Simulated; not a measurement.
## W: computed property card

W:
```cif
data_W2
_chemical_formula_sum 'W2'
_space_group_name_H-M_alt 'Im-3m'
_space_group_IT_number 229
_space_group_name_Hall '-I 4 2 3'
_cell_length_a 3.15937
_cell_length_b 3.15937
_cell_length_c 3.15937
_cell_angle_alpha 90.000
_cell_angle_beta 90.000
_cell_angle_gamma 90.000
loop_
_atom_site_label
_atom_site_type_symbol
_atom_site_symmetry_multiplicity
_atom_site_Wyckoff_symbol
_atom_site_fract_x
_atom_site_fract_y
_atom_site_fract_z
_atom_site_occupancy
W1 W 2 a 0.00000 0.00000 0.00000 1
```
(The calculation used a cell of 1 atom; values per cell refer to that cell.)

Space group Im-3m (No. 229), bcc (W type); conventional cell a = b = c = 3.159 Å, α = β = γ = 90.00°.

Method: the unnamed program at the PBE+D3(BJ) level (PAW). Geometry: relaxed at this level of theory. Other levels are named where they apply.

**Cell and energy**

* **Volume per atom**: 15.77 Å³
* **Density**: 19.36 g/cm³

**Electronic structure**

Electronic character: metallic (no gap)
Density of states at the Fermi level: 0.41 states/eV per atom (mean over ±0.08 eV)

Measured values beside these (the calculation is for a static lattice, so differences also hold thermal and zero-point effects unless the basis says static lattice):

| quantity | measured | PBE+D3(BJ) | basis and source |
|---|---|---|---|
| a (Å) | 3.160 | 3.159 | static lattice; 0 K; static lattice: zero-point anharmonic expansion removed; as given in Daniel Mejia-Rodriguez, S. B. Trickey, Physical review. B. (2018), arXiv:1807.09216 |

Symmetry was held in the PBE+D3(BJ) relaxation. No spin polarisation was allowed. The pairwise dispersion correction was not fitted to metals. Scalar-relativistic: spin–orbit coupling is off unless named, which matters more the heavier the elements.

Potentials: the later of the program's two PAW sets.
